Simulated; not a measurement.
# CHAl+ (doublet): one geometry, many settings, part 2 of 2

Gaussian basis; the settings change from run to run. The steps go on from the part before.

## 7. HF/def2-SVP

Input file in.yaml:

```yaml
crystal:
  periodic: [false, false, false]
  atoms:
    - {symbol: Al, position_ang: [0.000000, 0.033682, 0.621048]}
    - {symbol: C, position_ang: [0.000000, -0.124908, -1.222629]}
    - {symbol: H, position_ang: [0.000000, 0.586788, -2.055880]}
basis:
  gaussian: {orbitals: def2-SVP}
total_charge: 1
magnetization: {spin_polarized: true, initial_magnetization: 1}
hamiltonian: {xc: hf}
accuracy: high
output: {forces: true, orbitals: {seedname: orbitals}}
```

The run is started by

```bash
$ dft run in.yaml --threads 1 --pin off --events-out ev --progress --plain --max-ram 2393MiB
```

Standard output:

```text
Functional definition: HF
  name "HF"
  cite "Fock, Z. Phys. 61, 126 (1930) doi:10.1007/BF01340294"
  parent pbe
  exchange = exact_x
  correlation = 0
702 factors; integrals over basis functions are off by at most 3.8e-9 eV
mean field evaluation 1: about -7605.7414 eV, gradient 3.0e1 eV
mean field evaluation 2: about -7605.7445 eV, gradient 3.0e1 eV
mean field evaluation 4: about -7613.6805 eV, gradient 3.8e0 eV
mean field evaluation 8: about -7614.2308 eV, gradient 1.2e0 eV
mean field evaluation 16: about -7615.8381 eV, gradient 3.3e-4 eV
mean field evaluation 32: about -7615.8381 eV, gradient 2.9e-4 eV
mean field evaluation 64: about -7615.2456 eV, gradient 2.8e-2 eV
mean field evaluation 96: about -7612.6438 eV, gradient 2.7e0 eV
mean field evaluation 128: about -7610.4378 eV, gradient 7.1e0 eV
mean field evaluation 160: about -7610.7539 eV, gradient 8.5e0 eV
mean field evaluation 192: about -7615.0001 eV, gradient 5.0e-5 eV
mean field evaluation 224: about -7614.2253 eV, gradient 2.3e-5 eV
mean field evaluation 256: about -7615.2442 eV, gradient 5.3e-1 eV
mean field -7615.83807601 eV, -279.8768870931 hartree, gradient 1.3e-8 eV, S^2 1.706086; 8 other end points of the search recorded, 0 dependent functions left out
the calculation of the forces begins
reference -7615.83807601 eV, -279.8768870931 hartree; 10, 9 occupied and 27, 28 virtual orbitals, 702 factors
Total energy: -7615.83807601 eV, -279.8768870931 hartree
Atom 0 at     0.000000     0.033682     0.621048 Å, force     0.000000    -0.119493     0.773219 eV/Å
Atom 1 at     0.000000    -0.124908    -1.222629 Å, force    -0.000000     0.520909    -0.761346 eV/Å
Atom 2 at     0.000000     0.586788    -2.055880 Å, force     0.000000    -0.401416    -0.011873 eV/Å
Dipole moment:    -0.000000     0.107180     0.553442 e Å
```

It took 1.4 s on 1 thread of Arm Neoverse V1, shared host.

From the report: ⟨S²⟩ of the determinant 1.706 (pure doublet: 0.75). The determinant is far from a pure spin state, so its energy mixes those of several spin states (harmless only where they are near-degenerate, as at dissociation).

## 8. MP2 on UHF/6-31G

Input file in.yaml:

```yaml
crystal:
  periodic: [false, false, false]
  atoms:
    - {symbol: Al, position_ang: [0.000000, 0.033682, 0.621048]}
    - {symbol: C, position_ang: [0.000000, -0.124908, -1.222629]}
    - {symbol: H, position_ang: [0.000000, 0.586788, -2.055880]}
basis:
  gaussian: {orbitals: 6-31G, point_charges: [{charge: -0.50, position_ang: [3.661, -0.747, -0.711]}]}
total_charge: 1
magnetization: {spin_polarized: true, initial_magnetization: 1}
correlation: {method: mp2, electrons: valence}
output: {forces: true}
```

Same command.

Standard output:

```text
Functional definition: HF
  name "HF"
  cite "Fock, Z. Phys. 61, 126 (1930) doi:10.1007/BF01340294"
  parent pbe
  exchange = exact_x
  correlation = 0
297 factors; integrals over basis functions are off by at most 2.7e-4 eV
mean field evaluation 1: about -7610.2448 eV, gradient 2.8e1 eV
mean field evaluation 2: about -7610.2467 eV, gradient 2.8e1 eV
mean field evaluation 4: about -7617.5299 eV, gradient 4.0e0 eV
mean field evaluation 8: about -7618.0527 eV, gradient 9.3e-1 eV
mean field evaluation 16: about -7619.6002 eV, gradient 4.5e-5 eV
mean field evaluation 32: about -7617.1431 eV, gradient 5.3e0 eV
mean field evaluation 64: about -7618.9122 eV, gradient 5.0e-2 eV
mean field evaluation 96: about -7618.9082 eV, gradient 1.3e-1 eV
mean field evaluation 128: about -7618.1121 eV, gradient 1.9e-6 eV
mean field -7619.60016165 eV, -280.0151411903 hartree, gradient 2.1e-6 eV, S^2 1.693974; 9 other end points of the search recorded, 0 dependent functions left out
6 core orbitals not correlated: weight in the atoms' cores, before any rotation towards them, 1.000 or more for the frozen orbitals, at most 0.000 for the correlated occupied ones
reference -7619.60016165 eV, -280.0151411903 hartree; 4, 3 occupied and 14, 15 virtual orbitals, 297 factors
second order -1.67973211 eV of doubles, -0.00000000 eV of singles
the calculation of the forces begins
Total energy: -7621.27989376 eV, -280.0768702066 hartree
Atom 0 at     0.000000     0.033682     0.621048 Å, force     0.452915    -0.067517     1.756787 eV/Å
Atom 1 at     0.000000    -0.124908    -1.222629 Å, force    -0.078095     0.213466    -1.848006 eV/Å
Atom 2 at     0.000000     0.586788    -2.055880 Å, force     0.043363    -0.245057    -0.068557 eV/Å
Dipole moment:     0.099122     0.077684     0.432294 e Å
```

Run time: 0.63 s. Hardware: 1 thread of Arm Neoverse V1, shared host.

From the report: ⟨S²⟩ of the determinant 1.694 (pure doublet: 0.75). The determinant is far from a pure spin state, so its energy mixes those of several spin states (harmless only where they are near-degenerate, as at dissociation).

## 9. BCCD on UHF/6-31G

Input file in.yaml:

```yaml
crystal:
  periodic: [false, false, false]
  atoms:
    - {symbol: Al, position_ang: [0.000000, 0.033682, 0.621048]}
    - {symbol: C, position_ang: [0.000000, -0.124908, -1.222629]}
    - {symbol: H, position_ang: [0.000000, 0.586788, -2.055880]}
basis:
  gaussian: {orbitals: 6-31G}
total_charge: 1
magnetization: {spin_polarized: true, initial_magnetization: 1}
correlation: {method: bccd, electrons: valence}
output: {forces: true}
```

Same command.

Standard output:

```text
Functional definition: HF
  name "HF"
  cite "Fock, Z. Phys. 61, 126 (1930) doi:10.1007/BF01340294"
  parent pbe
  exchange = exact_x
  correlation = 0
297 factors; integrals over basis functions are off by at most 2.7e-4 eV
mean field evaluation 1: about -7608.3660 eV, gradient 2.8e1 eV
mean field evaluation 2: about -7608.3679 eV, gradient 2.8e1 eV
mean field evaluation 4: about -7615.6892 eV, gradient 3.9e0 eV
mean field evaluation 8: about -7616.1943 eV, gradient 9.0e-1 eV
mean field evaluation 16: about -7617.7934 eV, gradient 7.5e-5 eV
mean field evaluation 32: about -7608.3968 eV, gradient 3.1e1 eV
mean field evaluation 64: about -7617.0998 eV, gradient 1.1e-1 eV
mean field evaluation 96: about -7617.1015 eV, gradient 1.4e-1 eV
mean field evaluation 128: about -7613.4191 eV, gradient 4.2e0 eV
mean field evaluation 160: about -7616.6886 eV, gradient 1.3e0 eV
mean field evaluation 192: about -7615.6814 eV, gradient 7.9e0 eV
mean field evaluation 224: about -7617.1036 eV, gradient 1.1e-2 eV
mean field evaluation 256: about -7616.3809 eV, gradient 5.1e0 eV
mean field evaluation 288: about -7616.0718 eV, gradient 2.2e-1 eV
mean field evaluation 320: about -7609.1991 eV, gradient 1.1e1 eV
mean field evaluation 352: about -7615.3027 eV, gradient 2.9e-4 eV
mean field evaluation 384: about -7616.8055 eV, gradient 2.7e-3 eV
mean field evaluation 416: about -7615.5622 eV, gradient 8.5e-1 eV
mean field evaluation 448: about -7615.1824 eV, gradient 1.6e0 eV
mean field evaluation 480: about -7616.0523 eV, gradient 2.4e-1 eV
mean field evaluation 512: about -7612.4471 eV, gradient 6.1e0 eV
mean field evaluation 544: about -7615.3027 eV, gradient 2.6e-3 eV
mean field evaluation 576: about -7612.5823 eV, gradient 2.2e0 eV
mean field evaluation 608: about -7611.0113 eV, gradient 1.7e-3 eV
mean field evaluation 640: about -7614.5828 eV, gradient 1.9e-1 eV
mean field evaluation 672: about -7611.3119 eV, gradient 4.8e0 eV
mean field evaluation 704: about -7611.3896 eV, gradient 1.3e0 eV
mean field evaluation 736: about -7616.8056 eV, gradient 2.4e-4 eV
mean field evaluation 768: about -7615.4374 eV, gradient 2.3e0 eV
mean field evaluation 800: about -7616.0750 eV, gradient 6.8e-4 eV
mean field -7617.79342628 eV, -279.9487448899 hartree, gradient 2.6e-6 eV, S^2 1.696363; 16 other end points of the search recorded, 0 dependent functions left out
determinant -7617.79342628 eV, -279.9487448899 hartree, with singles and doubles -7620.01688425 eV, -280.0304554631 hartree
determinant -7617.10364788 eV, -279.9233960012 hartree, with singles and doubles -7619.73721742 eV, -280.0201778966 hartree
determinant -7616.80555001 eV, -279.9124411067 hartree, with singles and doubles -7619.43240214 eV, -280.0089761417 hartree
determinant -7616.07502998 eV, -279.8855949908 hartree, with singles and doubles -7618.88199992 eV, -279.9887492334 hartree
determinant -7616.07233384 eV, -279.8854959093 hartree, with singles and doubles -7618.89529115 eV, -279.9892376772 hartree
determinant -7615.30266698 eV, -279.8572111741 hartree, with singles and doubles -7618.17370311 eV, -279.9627198059 hartree
determinant -7614.58252816 eV, -279.8307465603 hartree, with singles and doubles -7617.72276062 eV, -279.9461479747 hartree
determinant -7617.79342628 eV, -279.9487448899 hartree, with singles and doubles -7620.02364152 eV, -280.0307037882 hartree
determinant -7617.10364788 eV, -279.9233960012 hartree, with singles and doubles -7619.83658688 eV, -280.0238296571 hartree
6 core orbitals not correlated: weight in the atoms' cores, before any rotation towards them, 1.000 or more for the frozen orbitals, at most 0.000 for the correlated occupied ones
reference -7617.79342628 eV, -279.9487448899 hartree; 4, 3 occupied and 14, 15 virtual orbitals, 297 factors
second order -1.67586264 eV of doubles, -0.00000000 eV of singles
cycle   1  -2.22468956 eV  change    5.5e-3 eV  update   9.9e-3
cycle   2  -2.22242060 eV  change    2.3e-3 eV  update   2.2e-3
cycle   3  -2.22156189 eV  change    8.6e-4 eV  update   1.1e-3
cycle   4  -2.22160423 eV  change   -4.2e-5 eV  update   3.9e-4
cycle   5  -2.22180999 eV  change   -2.1e-4 eV  update   2.1e-4
cycle   6  -2.22191302 eV  change   -1.0e-4 eV  update   9.6e-5
cycle   7  -2.22197005 eV  change   -5.7e-5 eV  update   4.3e-5
cycle   8  -2.22198690 eV  change   -1.7e-5 eV  update   2.6e-5
cycle   9  -2.22199410 eV  change   -7.2e-6 eV  update   1.9e-5
cycle  10  -2.22200056 eV  change   -6.5e-6 eV  update   1.4e-5
cycle  11  -2.22200959 eV  change   -9.0e-6 eV  update   1.2e-5
cycle  12  -2.22201456 eV  change   -5.0e-6 eV  update   9.5e-6
cycle  13  -2.22201918 eV  change   -4.6e-6 eV  update   8.1e-6
cycle  14  -2.22202301 eV  change   -3.8e-6 eV  update   6.6e-6
cycle  15  -2.22202575 eV  change   -2.7e-6 eV  update   5.2e-6
cycle  16  -2.22202686 eV  change   -1.1e-6 eV  update   3.8e-6
cycle  17  -2.22202781 eV  change   -9.6e-7 eV  update   2.5e-6
cycle  18  -2.22202824 eV  change   -4.3e-7 eV  update   1.3e-6
cycle  19  -2.22202852 eV  change   -2.7e-7 eV  update   5.6e-7
the calculation of the forces begins
Total energy: -7620.01545480 eV, -280.0304029318 hartree
Atom 0 at     0.000000     0.033682     0.621048 Å, force    -0.000000     0.069624     2.245191 eV/Å
Atom 1 at     0.000000    -0.124908    -1.222629 Å, force    -0.000000    -0.014739    -1.989511 eV/Å
Atom 2 at     0.000000     0.586788    -2.055880 Å, force     0.000000    -0.054886    -0.255680 eV/Å
Dipole moment:     0.000000     0.095242     0.408654 e Å
```

It took 2.5 s on 1 thread of Arm Neoverse V1, shared host.

From the report: ⟨S²⟩ of the determinant 1.696 (pure doublet: 0.75); correlation -2.2220 eV; largest double amplitude 0.10. The determinant is far from a pure spin state, so its energy mixes those of several spin states (harmless only where they are near-degenerate, as at dissociation).

## 10. CASCI(1,2)/def2-SVP

Input file in.yaml:

```yaml
crystal:
  periodic: [false, false, false]
  atoms:
    - {symbol: Al, position_ang: [0.000000, 0.033682, 0.621048]}
    - {symbol: C, position_ang: [0.000000, -0.124908, -1.222629]}
    - {symbol: H, position_ang: [0.000000, 0.586788, -2.055880]}
basis:
  gaussian: {orbitals: def2-SVP, fitting: {mean_field: def2-universal-jkfit}}
total_charge: 1
magnetization: {spin_polarized: false, initial_magnetization: 1}
correlation: {active_space: {window: {electrons: 1, orbitals: 2}, fixed_orbitals: true}}
output: {forces: true}
```

Launched as before.

Standard output:

```text
Functional definition: HF
  name "HF"
  cite "Fock, Z. Phys. 61, 126 (1930) doi:10.1007/BF01340294"
  parent pbe
  exchange = exact_x
  correlation = 0
221 factors; integrals over basis functions are off by at most 2.5e-1 eV
mean field evaluation 1: about -7605.8299 eV, gradient 4.1e1 eV
mean field evaluation 2: about -7600.5005 eV, gradient 5.0e1 eV
mean field evaluation 4: about -7613.8822 eV, gradient 1.7e0 eV
mean field evaluation 8: about -7613.9797 eV, gradient 5.0e-4 eV
mean field evaluation 16: about -7601.0889 eV, gradient 3.0e1 eV
mean field evaluation 32: about -7611.2288 eV, gradient 7.6e0 eV
mean field evaluation 64: about -7611.5000 eV, gradient 1.1e1 eV
mean field evaluation 96: about -7613.9061 eV, gradient 3.4e0 eV
mean field -7614.14126863 eV, -279.8145305719 hartree, gradient 1.6e-6 eV, S^2 0.750000; 11 other end points of the search recorded, 0 dependent functions left out
reference -7614.14126863 eV, -279.8145305719 hartree; 10, 9 occupied and 27, 28 virtual orbitals, 221 factors
state -7614.14126863 eV, -279.8145305719 hartree
the calculation of the forces begins
Total energy: -7614.14126863 eV, -279.8145305719 hartree
Atom 0 at     0.000000     0.033682     0.621048 Å, force     0.000000     0.280819     3.288192 eV/Å
Atom 1 at     0.000000    -0.124908    -1.222629 Å, force    -0.000000    -0.233685    -3.338131 eV/Å
Atom 2 at     0.000000     0.586788    -2.055880 Å, force     0.000000    -0.047135     0.049938 eV/Å
Dipole moment:    -0.000000    -0.116242     0.029499 e Å
```

It took 0.9 s on 1 thread of Arm Neoverse V1, shared host.

From the report: 1 determinant; active occupations 1.00, 0.00. With so small a space the active step adds no correlation: the energy is the mean field's.

## 11. All runs side by side

Where basis and cores are those of an earlier FCI/6-31G run (-7620.0663 eV), and the state is the same kind, the miss against it is given. † marks a result that the program doubts.

```tsv
level	correlated	functions	energy (eV)	from FCI (meV)	time
CISD/aug-cc-pVDZ	outside noble gas	59	-7621.8863		4.7 s
CCSD(T) on UHF/6-31G	all	24	-7620.2061		4 s
CCSDT(Q) on UHF/6-31G	outside noble gas	24	-7620.0806	-14.3	4.5 s
CCSDT(Q)/B on ROHF/STO-3G	outside noble gas	15	-7531.1042		2.6 s
NEVPT2(5,3)/cc-pVDZ †	all	37	-7620.7908		1.9 s
HF/def2-SVP		37	-7615.8381		1.4 s
MP2 on UHF/6-31G (beside a point charge)	valence	24	-7621.2799		0.63 s
BCCD on UHF/6-31G	valence	24	-7620.0155	50.8	2.5 s
CASCI(1,2)/def2-SVP		37	-7614.1413		0.9 s
```

## 12. What came out

What follows sums up all 2 parts.

```
quantity                                             value
    runs                                                 9
quickest  MP2 on UHF/6-31G (beside a point charge), 0.63 s
 slowest                           CISD/aug-cc-pVDZ, 4.7 s
```

In words: Total energies in different bases, with other cores or another treatment of relativity can't be set against each other. CISD/aug-cc-pVDZ took 7 times as long as MP2 on UHF/6-31G (beside a point charge); the jobs differ in more than the method. Among the correlated runs with a miss given, it spans -14 to +51 meV.
